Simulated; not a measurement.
According to PBE in a plane-wave PAW code, MgTe in the zinc blende structure (F-43m) relaxes to a = 6.509 Å. Mg has 4 nearest neighbours from 2.82 Å (tetrahedral); Te has 4 nearest neighbours from 2.82 Å (tetrahedral). Its formation energy from the elements is -0.88 eV/atom, with no fitted shifts.

The Kohn–Sham gap is 2.33 eV (direct). The valence maximum lies at Γ and the conduction minimum at Γ.

Measured, for comparison: gap (eV) 3.67 [0 K or low temperature; 2 K; as given in arXiv:1206.3780] against 2.33 (no spin–orbit coupling). The calculation is for a static lattice.

Symmetry was held in the PBE relaxation. The references are the lowest solids computed at this level, not always the standard phases. Spin–orbit coupling is left out wherever it is not named.

Potentials: the earlier of the program's two PAW sets.
